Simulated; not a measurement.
# BSiN (quintet): the correlation ladder, cc-pVDZ, part 2 of 2

Gaussian basis; cc-pVDZ, core rule «outside noble gas», up to 7 orbitals frozen. Earlier steps stand in the parts before.

### Step 8. CCSDT(Q) on UHF

in.yaml reads:

```yaml
crystal:
  periodic: [false, false, false]
  atoms:
    - {symbol: B, position_ang: [0.000000, 0.000000, 1.776800]}
    - {symbol: Si, position_ang: [0.000000, 0.000000, -0.085500]}
    - {symbol: N, position_ang: [0.000000, 0.000000, -1.691300]}
basis:
  gaussian: {orbitals: cc-pVDZ}
magnetization: {spin_polarized: true, initial_magnetization: 4}
correlation: {method: ccsdt_q, electrons: outside_noble_gas}
```

Command:

```bash
$ dft run in.yaml --threads 1 --pin off --events-out ev --progress --plain --max-ram 2393MiB
```

Output, shortened:

```text
Functional definition: HF
  name "HF"
  cite "Fock, Z. Phys. 61, 126 (1930) doi:10.1007/BF01340294"
  parent pbe
[...]
836 factors; integrals over basis functions are off by at most 1.6e-7 eV
[...]
mean field -10009.04645665 eV, -367.8256729066 hartree, gradient 3.5e-6 eV, S^2 6.143165; 12 other end points of the search recorded, 0 dependent functions left out
determinant -10009.04645665 eV, -367.8256729066 hartree, with singles and doubles -10016.32433691 eV, -368.0931300729 hartree
determinant -10007.89026062 eV, -367.7831834861 hartree, with singles and doubles -10015.26959047 eV, -368.0543688563 hartree
determinant -10007.28546147 eV, -367.7609575273 hartree, with singles and doubles -10014.17671231 eV, -368.0142063246 hartree
7 core orbitals not correlated: weight in the atoms' cores, before any rotation towards them, 1.000 or more for the frozen orbitals, at most 0.000 for the correlated occupied ones
reference -10009.04645665 eV, -367.8256729066 hartree; 8, 4 occupied and 31, 35 virtual orbitals, 836 factors
second order -6.26083621 eV of doubles, -0.00000000 eV of singles
cycle   1  -6.77848312 eV  change   -5.2e-1 eV  update   1.2e-1
[...]
cycle  24  -7.69656078 eV  change    2.1e-7 eV  update   9.4e-7
perturbative correction -0.04589266 eV, -0.0016865241 hartree
Total energy: -10016.78891010 eV, -368.1102028226 hartree
```

Run time: 33 s. Hardware: 1 thread of Arm Neoverse V2, shared host; peak memory 0.43 GiB.

From the report: ⟨S²⟩ of the determinant 6.143 (pure quintet: 6.00); correlation -7.7425 eV; T1 0.047; largest double amplitude 0.08.

### Step 9. CASSCF and MRCISD+Q, 10 electrons in 11 orbitals

in.yaml reads:

```yaml
crystal:
  periodic: [false, false, false]
  atoms:
    - {symbol: B, position_ang: [0.000000, 0.000000, 1.776800]}
    - {symbol: Si, position_ang: [0.000000, 0.000000, -0.085500]}
    - {symbol: N, position_ang: [0.000000, 0.000000, -1.691300]}
basis:
  gaussian: {orbitals: cc-pVDZ}
magnetization: {spin_polarized: false, initial_magnetization: 4}
correlation: {method: fic_mrcisd_q, electrons: outside_noble_gas, active_space: {window: {electrons: 10, orbitals: 11}, shells: [{species: B, l: s, shell: 2}, {species: B, l: p, shell: 2}, {species: "N", l: p, shell: 2}, {species: Si, l: s, shell: 3}, {species: Si, l: p, shell: 3}]}}
```

Launched as before.

Output, shortened:

```text
Functional definition: HF
  name "HF"
  cite "Fock, Z. Phys. 61, 126 (1930) doi:10.1007/BF01340294"
  parent pbe
[...]
836 factors; integrals over basis functions are off by at most 1.6e-7 eV
[...]
mean field -10008.78865955 eV, -367.8161990380 hartree, gradient 2.8e-6 eV, S^2 6.000000; 9 other end points of the search recorded, 0 dependent functions left out
reference -10008.78865955 eV, -367.8161990380 hartree; 15, 11 occupied and 31, 35 virtual orbitals, 836 factors
state -10011.64563356 eV, -367.9211908963 hartree
contracted CI cycle   1: correlation 0.00000000 eV, 0.0000000000 hartree, residual 1.86e1 eV
contracted CI cycle   2: correlation -4.52339207 eV, -0.1662315924 hartree, residual 3.28e0 eV
contracted CI cycle   3: correlation -4.67990110 eV, -0.1719831931 hartree, residual 7.67e-1 eV
contracted CI cycle   4: correlation -4.68870511 eV, -0.1723067348 hartree, residual 2.29e-1 eV
contracted CI cycle   5: correlation -4.68950788 eV, -0.1723362360 hartree, residual 7.64e-2 eV
contracted CI cycle   6: correlation -4.68959391 eV, -0.1723393975 hartree, residual 2.58e-2 eV
contracted CI cycle   7: correlation -4.68960301 eV, -0.1723397321 hartree, residual 8.43e-3 eV
contracted CI cycle   8: correlation -4.68960403 eV, -0.1723397695 hartree, residual 2.62e-3 eV
contracted CI cycle   9: correlation -4.68960413 eV, -0.1723397731 hartree, residual 7.82e-4 eV
state -10011.64563356 eV, -367.9211908963 hartree; corrected -10016.70613421 eV, -368.1071608648 hartree
Total energy: -10016.70613421 eV, -368.1071608648 hartree
Checks for a lower state left out: starts, orbital_swaps
```

Wall time 13 s (1 thread of Arm Neoverse V2, shared host); peak memory 0.94 GiB.

From the report: 13,600 determinants; active occupations 1.98, 1.95, 1.93, 1.00, 1.00, 1.00, 0.98, 0.07, 0.05, 0.03, 0.01.

### Step 10. CASSCF and MRCISD+Q(relaxed), 10 electrons in 11 orbitals

in.yaml reads:

```yaml
crystal:
  periodic: [false, false, false]
  atoms:
    - {symbol: B, position_ang: [0.000000, 0.000000, 1.776800]}
    - {symbol: Si, position_ang: [0.000000, 0.000000, -0.085500]}
    - {symbol: N, position_ang: [0.000000, 0.000000, -1.691300]}
basis:
  gaussian: {orbitals: cc-pVDZ}
magnetization: {spin_polarized: false, initial_magnetization: 4}
correlation: {method: fic_mrcisd_q_relaxed, electrons: outside_noble_gas, active_space: {window: {electrons: 10, orbitals: 11}, shells: [{species: B, l: s, shell: 2}, {species: B, l: p, shell: 2}, {species: "N", l: p, shell: 2}, {species: Si, l: s, shell: 3}, {species: Si, l: p, shell: 3}]}}
```

The command is unchanged.

Output, shortened:

```text
Functional definition: HF
  name "HF"
  cite "Fock, Z. Phys. 61, 126 (1930) doi:10.1007/BF01340294"
  parent pbe
[...]
836 factors; integrals over basis functions are off by at most 1.6e-7 eV
[...]
mean field -10008.78865955 eV, -367.8161990380 hartree, gradient 2.8e-6 eV, S^2 6.000000; 9 other end points of the search recorded, 0 dependent functions left out
reference -10008.78865955 eV, -367.8161990380 hartree; 15, 11 occupied and 31, 35 virtual orbitals, 836 factors
state -10011.64563356 eV, -367.9211908963 hartree
contracted CI cycle   1: correlation -0.00000000 eV, -0.0000000000 hartree, residual 1.86e1 eV
contracted CI cycle   2: correlation -4.52339207 eV, -0.1662315924 hartree, residual 3.47e0 eV
contracted CI cycle   3: correlation -4.69919642 eV, -0.1726922833 hartree, residual 1.20e0 eV
[...]
contracted CI cycle   6: correlation -4.72712435 eV, -0.1737186157 hartree, residual 1.92e-1 eV
contracted CI cycle   7: correlation -4.72775341 eV, -0.1737417331 hartree, residual 1.13e-1 eV
contracted CI cycle   8: correlation -4.72796058 eV, -0.1737493467 hartree, residual 6.20e-2 eV
contracted CI cycle   9: correlation -4.72802123 eV, -0.1737515755 hartree, residual 3.37e-2 eV
contracted CI cycle  10: correlation -4.72803882 eV, -0.1737522219 hartree, residual 1.85e-2 eV
contracted CI cycle  11: correlation -4.72804379 eV, -0.1737524046 hartree, residual 9.72e-3 eV
contracted CI cycle  12: correlation -4.72804512 eV, -0.1737524533 hartree, residual 5.20e-3 eV
contracted CI cycle  13: correlation -4.72804548 eV, -0.1737524667 hartree, residual 2.59e-3 eV
contracted CI cycle  14: correlation -4.72804558 eV, -0.1737524703 hartree, residual 1.28e-3 eV
state -10011.64563356 eV, -367.9211908963 hartree; corrected -10016.75714901 eV, -368.1090356243 hartree
Total energy: -10016.75714901 eV, -368.1090356243 hartree
Checks for a lower state left out: starts, orbital_swaps
```

Wall time 18 s (1 thread of Arm Neoverse V2, shared host); peak memory 0.95 GiB.

From the report: 13,600 determinants; active occupations 1.98, 1.95, 1.93, 1.00, 1.00, 1.00, 0.98, 0.07, 0.05, 0.03, 0.01.

### Step 11. CASSCF and NEVPT2, 10 electrons in 11 orbitals

in.yaml reads:

```yaml
crystal:
  periodic: [false, false, false]
  atoms:
    - {symbol: B, position_ang: [0.000000, 0.000000, 1.776800]}
    - {symbol: Si, position_ang: [0.000000, 0.000000, -0.085500]}
    - {symbol: N, position_ang: [0.000000, 0.000000, -1.691300]}
basis:
  gaussian: {orbitals: cc-pVDZ}
magnetization: {spin_polarized: false, initial_magnetization: 4}
correlation: {method: sc_nevpt2, electrons: outside_noble_gas, active_space: {window: {electrons: 10, orbitals: 11}, shells: [{species: B, l: s, shell: 2}, {species: B, l: p, shell: 2}, {species: "N", l: p, shell: 2}, {species: Si, l: s, shell: 3}, {species: Si, l: p, shell: 3}]}}
```

Same command.

Output, shortened:

```text
Functional definition: HF
  name "HF"
  cite "Fock, Z. Phys. 61, 126 (1930) doi:10.1007/BF01340294"
  parent pbe
[...]
836 factors; integrals over basis functions are off by at most 1.6e-7 eV
[...]
mean field -10008.78865955 eV, -367.8161990380 hartree, gradient 2.8e-6 eV, S^2 6.000000; 9 other end points of the search recorded, 0 dependent functions left out
reference -10008.78865955 eV, -367.8161990380 hartree; 15, 11 occupied and 31, 35 virtual orbitals, 836 factors
state -10011.64563356 eV, -367.9211908963 hartree
state -10011.64563356 eV, -367.9211908963 hartree; corrected -10015.73410283 eV, -368.0714393707 hartree
Total energy: -10015.73410283 eV, -368.0714393707 hartree
Checks for a lower state left out: starts, orbital_swaps
```

Wall time 7 s (1 thread of Arm Neoverse V2, shared host).

From the report: 13,600 determinants; active occupations 1.98, 1.95, 1.93, 1.00, 1.00, 1.00, 0.98, 0.07, 0.05, 0.03, 0.01.

### Step 12. Natural occupations

Natural occupations of the CASSCF valence state about the gap (report; correlated orbitals 1 to 10): 1.975, 1.949, 1.929, 1.003, 1.000, 0.996, 0.981, 0.068, 0.055, 0.033. The count of effectively unpaired electrons, Σ n²(2 − n)², is 4.06; a single determinant of this spin has 4.

### Step 13. All levels against the top one

No level here is safe as a reference; RCCSDT(Q) serves as a yardstick only. Rows without a time come out of other runs: HF, MP2 and CCSD of CCSD(T), CCSDT of CCSDT(Q), CASSCF and MRCISD of the multireference runs.

Differences are taken before rounding.

```tsv
method	energy from the lowest RHF (meV)	from RCCSDT(Q) (meV)	time
RHF	0.0	+7992.8	
UHF	-257.8	+7735.0	
RMP2	-6695.2	+1297.6	
UMP2	-6518.6	+1474.2	
CISD	-6879.2	+1113.6	12 s
RCCSD	-7524.2	+468.7	
UCCSD	-7542.1	+450.7	
RCCSD(T)	-7890.7	+102.1	3.6 s
UCCSD(T)	-7880.0	+112.8	4.5 s
BCCD(T)	-7887.0	+105.9	3.9 s
RCCSDT	-7953.6	+39.2	
UCCSDT	-7954.4	+38.4	
RCCSDT(Q)	-7992.8	0	35 s
UCCSDT(Q)	-8000.3	-7.5	33 s
CASSCF valence	-2857.0	+5135.8	
NEVPT2 valence	-6945.5	+1047.3	7 s
MRCISD valence	-7546.7	+446.2	
MRCISD+Q valence	-7917.5	+75.3	13 s
MRCISD+Q(relaxed) valence	-7968.6	+24.3	18 s
```

Among the levels timed on like hardware and quicker than the yardstick, those that no quicker one beats, quickest first: RCCSD(T) (3.6 s, +102.1 meV); MRCISD+Q valence (13 s, +75.3 meV); MRCISD+Q(relaxed) valence (18 s, +24.3 meV); UCCSDT(Q) (33 s, -7.5 meV).

### Step 14. Outcome

This closing draws on all 2 parts.

```
                                quantity        value
          RCCSDT(Q) below the RHF energy   -7.9928 eV
                     RMP2 from RCCSDT(Q)  +1297.6 meV
                     UMP2 from RCCSDT(Q)  +1474.2 meV
                    RCCSD from RCCSDT(Q)   +468.7 meV
                 RCCSD(T) from RCCSDT(Q)   +102.1 meV
                 UCCSD(T) from RCCSDT(Q)   +112.8 meV
                UCCSDT(Q) from RCCSDT(Q)     -7.5 meV
           NEVPT2 valence from RCCSDT(Q)  +1047.3 meV
         MRCISD+Q valence from RCCSDT(Q)    +75.3 meV
MRCISD+Q(relaxed) valence from RCCSDT(Q)    +24.3 meV
                           T1 diagnostic        0.042
          effectively unpaired electrons         4.06
```

**Reading.** RCCSD(T) misses by +102.1 meV, 1.3 % of the correlation energy. The occupations are near whole numbers, but T1 = 0.042 shows that the orbitals relax strongly. Warnings: spin contamination.
